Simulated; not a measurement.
# HO (doublet): one geometry, many settings at distance O1–H2 = 0.761 Å

Aim: run HO (doublet) at one geometry under a spread of methods and options, and see what each costs and gives.

The runs use an electronic-structure code, Gaussian basis; the settings change from run to run.

18 further runs of the same task are left out: 14 that didn't finish, 4 set aside as unsound or not needed.

**1. What is computed**

The geometry derives from a PBE0/def2-TZVP stationary point (not a proven minimum). One bond is set to the value named and the two fragments are kept rigid.

2 atoms, charge 0, spin multiplicity 2.

Atoms are counted from 1 here; the program's logs count them from 0.

Bond lengths: O1–H2 0.761 Å.

**2. BCCD(T) on UHF/cc-pVDZ**

Input file in.yaml:

```yaml
crystal:
  periodic: [false, false, false]
  atoms:
    - {symbol: O, position_ang: [0.000000, 0.000000, 0.000000]}
    - {symbol: H, position_ang: [0.000000, 0.000000, 0.761000]}
basis:
  gaussian: {orbitals: cc-pVDZ, point_charges: [{charge: -1.00, position_ang: [3.909, 0.290, -0.766]}]}
magnetization: {spin_polarized: true, initial_magnetization: 1}
correlation: {method: bccd_t, electrons: outside_noble_gas}
scf: {lower_state_search: off}
output: {forces: true}
```

Command:

```sh
> dft run in.yaml --threads 1 --pin off --events-out ev --progress --plain --max-ram 2393MiB
```

What it wrote (excerpt; [...] marks lines left out):

```text
Functional definition: HF
  name "HF"
  cite "Fock, Z. Phys. 61, 126 (1930) doi:10.1007/BF01340294"
  parent pbe
[...]
169 factors; integrals over basis functions are off by at most 1.1e-3 eV
[...]
mean field -2049.77667090 eV, -75.3279032672 hartree, gradient 9.3e-7 eV, S^2 0.753341; 0 other end points of the search recorded, 0 dependent functions left out
1 core orbitals not correlated: weight in the atoms' cores, before any rotation towards them, 1.000 or more for the frozen orbitals, at most 0.000 for the correlated occupied ones
reference -2049.77667090 eV, -75.3279032672 hartree; 4, 3 occupied and 14, 15 virtual orbitals, 169 factors
second order -3.86086587 eV of doubles, -0.00000000 eV of singles
cycle   1  -4.15789722 eV  change   -3.0e-1 eV  update   2.3e-2
[...]
cycle  12  -4.23466487 eV  change    1.5e-8 eV  update   3.9e-8
perturbative correction -0.03938490 eV, -0.0014473683 hartree
[...]
Total energy: -2054.05072068 eV, -75.4849716993 hartree
Atom 0 at     0.000000     0.000000     0.000000 Å, force    -0.361959    -0.026853   -23.898466 eV/Å
Atom 1 at     0.000000     0.000000     0.761000 Å, force     0.348508     0.025855    23.833255 eV/Å
Dipole moment:     0.025832     0.001916     0.318667 e Å
Checks for a lower state left out: starts, cluster_reference, orbital_swaps, neighbouring_geometries, increment
```

It took 0.45 s on 1 thread of Arm Neoverse V1, shared host.

From the report: ⟨S²⟩ of the determinant 0.753 (pure doublet: 0.75); correlation -4.2740 eV; largest double amplitude 0.05.

**3. BCCD on UHF/STO-3G**

Input file in.yaml:

```yaml
crystal:
  periodic: [false, false, false]
  atoms:
    - {symbol: O, position_ang: [0.000000, 0.000000, 0.000000]}
    - {symbol: H, position_ang: [0.000000, 0.000000, 0.761000]}
basis:
  gaussian: {orbitals: STO-3G}
magnetization: {spin_polarized: true, initial_magnetization: 1}
correlation: {method: bccd, electrons: outside_noble_gas, diis_vectors: 2}
```

Same command.

What it wrote (excerpt; [...] marks lines left out):

```text
Functional definition: HF
  name "HF"
  cite "Fock, Z. Phys. 61, 126 (1930) doi:10.1007/BF01340294"
  parent pbe
[...]
77 factors; integrals over basis functions are off by at most 1.2e-6 eV
[...]
mean field -2020.47413434 eV, -74.2510549106 hartree, gradient 9.2e-6 eV, S^2 0.751454; 2 other end points of the search recorded, 0 dependent functions left out
1 core orbitals not correlated: weight in the atoms' cores, before any rotation towards them, 1.000 or more for the frozen orbitals, at most 0.000 for the correlated occupied ones
reference -2020.47413434 eV, -74.2510549106 hartree; 4, 3 occupied and 1, 2 virtual orbitals, 77 factors
second order -0.26611009 eV of doubles, -0.00000000 eV of singles
cycle   1  -0.34416445 eV  change   -7.8e-2 eV  update   1.7e-2
[...]
cycle   8  -0.38318492 eV  change   -3.1e-6 eV  update   2.1e-6
Total energy: -2020.85731927 eV, -74.2651366967 hartree
```

Wall time 0.09 s (1 thread of Arm Neoverse V1, shared host).

From the report: ⟨S²⟩ of the determinant 0.751 (pure doublet: 0.75); correlation -0.3832 eV; largest double amplitude 0.05.

**4. CCSDT on ROHF/cc-pVTZ-DK**

Input file in.yaml:

```yaml
crystal:
  periodic: [false, false, false]
  atoms:
    - {symbol: O, position_ang: [0.000000, 0.000000, 0.000000]}
    - {symbol: H, position_ang: [0.000000, 0.000000, 0.761000]}
basis:
  gaussian: {orbitals: cc-pVTZ-DK}
magnetization: {spin_polarized: false, initial_magnetization: 1}
correlation: {method: ccsdt, electrons: outside_noble_gas}
output: {forces: true}
```

Launched as before.

What it wrote (excerpt; [...] marks lines left out):

```text
Functional definition: HF
  name "HF"
  cite "Fock, Z. Phys. 61, 126 (1930) doi:10.1007/BF01340294"
  parent pbe
[...]
487 factors; integrals over basis functions are off by at most 2.5e-7 eV
[...]
mean field -2051.91435600 eV, -75.4064617455 hartree, gradient 2.8e-6 eV, S^2 0.750000; 2 other end points of the search recorded, 0 dependent functions left out
1 core orbitals not correlated: weight in the atoms' cores, before any rotation towards them, 1.000 or more for the frozen orbitals, at most 0.000 for the correlated occupied ones
reference -2051.91435600 eV, -75.4064617455 hartree; 4, 3 occupied and 39, 40 virtual orbitals, 487 factors
second order -5.30473488 eV of doubles, -0.08762447 eV of singles
cycle   1  -5.65504587 eV  change   -2.6e-1 eV  update   3.3e-2
[...]
cycle  12  -5.87418946 eV  change    5.6e-7 eV  update   6.5e-7
[...]
Total energy: -2057.78854546 eV, -75.6223342265 hartree
Relativity: scalar
Atom 0 at     0.000000     0.000000     0.000000 Å, force     0.000000    -0.000000   -22.645343 eV/Å
Atom 1 at     0.000000     0.000000     0.761000 Å, force    -0.000000     0.000000    22.645343 eV/Å
Dipole moment:     0.000000    -0.000000     0.323871 e Å
```

Wall time 43 s (1 thread of Arm Neoverse V1, shared host); peak memory 0.68 GiB.

From the report: correlation -5.8742 eV; T1 0.011; largest double amplitude 0.04.

**5. CCSDT(Q)/B on UHF/def2-TZVP**

Input file in.yaml:

```yaml
crystal:
  periodic: [false, false, false]
  atoms:
    - {symbol: O, position_ang: [0.000000, 0.000000, 0.000000]}
    - {symbol: H, position_ang: [0.000000, 0.000000, 0.761000]}
basis:
  gaussian: {orbitals: def2-TZVP}
magnetization: {spin_polarized: true, initial_magnetization: 1}
correlation: {method: ccsdt_q_b, electrons: outside_noble_gas}
scf: {omitted_lower_state_checks: [cluster_reference]}
output: {forces: true}
```

Same command.

What it wrote (excerpt; [...] marks lines left out):

```text
Functional definition: HF
  name "HF"
  cite "Fock, Z. Phys. 61, 126 (1930) doi:10.1007/BF01340294"
  parent pbe
[...]
410 factors; integrals over basis functions are off by at most 2.4e-7 eV
[...]
mean field -2050.69071465 eV, -75.3614937553 hartree, gradient 1.1e-6 eV, S^2 0.754963; 2 other end points of the search recorded, 0 dependent functions left out
1 core orbitals not correlated: weight in the atoms' cores, before any rotation towards them, 1.000 or more for the frozen orbitals, at most 0.000 for the correlated occupied ones
reference -2050.69071465 eV, -75.3614937553 hartree; 4, 3 occupied and 32, 33 virtual orbitals, 410 factors
second order -5.11931923 eV of doubles, -0.00000000 eV of singles
cycle   1  -5.39982489 eV  change   -2.8e-1 eV  update   3.5e-2
[...]
cycle  14  -5.61675314 eV  change    8.5e-8 eV  update   9.2e-8
perturbative correction -0.00351577 eV, -0.0001292022 hartree
[...]
Total energy: -2056.31098356 eV, -75.5680348283 hartree
Atom 0 at     0.000000     0.000000     0.000000 Å, force     0.000000     0.000000   -22.711913 eV/Å
Atom 1 at     0.000000     0.000000     0.761000 Å, force     0.000000     0.000000    22.711913 eV/Å
Dipole moment:    -0.000000    -0.000000     0.342280 e Å
Checks for a lower state left out: cluster_reference
```

Wall time 52 s (1 thread of Arm Neoverse V1, shared host); peak memory 0.85 GiB.

From the report: ⟨S²⟩ of the determinant 0.755 (pure doublet: 0.75); correlation -5.6203 eV; T1 0.006; largest double amplitude 0.04.

**6. The runs in one table**

| level | correlated | functions | energy (eV) | time |
| --- | --- | --- | --- | --- |
| BCCD(T) on UHF/cc-pVDZ (beside a point charge) | outside noble gas | 19 | -2054.0507 | 0.45 s |
| BCCD on UHF/STO-3G | outside noble gas | 6 | -2020.8573 | 0.09 s |
| CCSDT on ROHF/cc-pVTZ-DK | outside noble gas | 44 | -2057.7885 | 43 s |
| CCSDT(Q)/B on UHF/def2-TZVP | outside noble gas | 37 | -2056.3110 | 52 s |

**7. What came out**

```
quantity                              value
    runs                                  4
quickest         BCCD on UHF/STO-3G, 0.09 s
 slowest  CCSDT(Q)/B on UHF/def2-TZVP, 52 s
```

**Reading.** Total energies in different bases, with other cores or another treatment of relativity can't be set against each other. CCSDT(Q)/B on UHF/def2-TZVP took 573 times as long as BCCD on UHF/STO-3G; the jobs differ in more than the method.
